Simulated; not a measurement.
## Computed properties of Bi

Bi:
```cif
data_Bi2
_chemical_formula_sum 'Bi2'
_space_group_name_H-M_alt 'P 1'
_space_group_IT_number 1
_cell_length_a 4.81831
_cell_length_b 4.81831
_cell_length_c 4.81831
_cell_angle_alpha 55.986
_cell_angle_beta 55.986
_cell_angle_gamma 55.986
loop_
_space_group_symop_operation_xyz
  'x, y, z'
loop_
_atom_site_label
_atom_site_type_symbol
_atom_site_fract_x
_atom_site_fract_y
_atom_site_fract_z
_atom_site_occupancy
Bi1 Bi 0.23287 0.23287 0.23287 1
Bi2 Bi 0.76713 0.76713 0.76713 1
```

Space group R-3m (No. 166), A7 (α-As type); conventional cell a = b = 4.5231 Å, c = 12.1478 Å, α = β = 90.00°, γ = 120.00°.

Method: the unnamed program at the r²SCAN+D4 level (PAW). Geometry: relaxed at this level of theory. Other levels are named where they apply.

**Cell and energy**

```
Item                  Value
---------------  ----------
Volume per atom    35.87 Å³
Density          9.67 g/cm³
```

**Electronic structure**

```
Item                                                                                                       Result
------------------------------------  ---------------------------------------------------------------------------
Electronic character                  no gap, with almost no states at the Fermi level (zero-gap or semimetallic)
Density of states at the Fermi level                                 0.02 states/eV per atom (mean over ±0.08 eV)
```

**Mechanics**

```
Quantity                              Result
----------------------------------  --------
Bulk modulus (Birch–Murnaghan fit)  28.3 GPa
Pressure derivative B′                   8.4
```

Measured values beside these (the calculation is for a static lattice, so differences also hold thermal and zero-point effects unless the basis says static lattice):

```tsv
quantity	measured	r²SCAN+D4	basis and source
V (Å³/atom)	35.13	35.87	static lattice; 0 K; as given in K. Lejaeghere, V. Van Speybroeck, G. Van Oost et al., Critical reviews in solid state and materials sciences (2013), arXiv:1204.2733
B₀ (GPa)	32.1	28.3	static lattice; 0 K; as given in K. Lejaeghere, V. Van Speybroeck, G. Van Oost et al., Critical reviews in solid state and materials sciences (2013), arXiv:1204.2733
```

The cell was relaxed with r²SCAN+D4 under the symmetry of its start. The pairwise dispersion correction was not fitted to metals. Axis ratios of metals converge slowly with the k-mesh, so a and c are less sure than the volume. Spin–orbit coupling is left out wherever it is not named.

Potentials: the later of the program's two PAW sets.
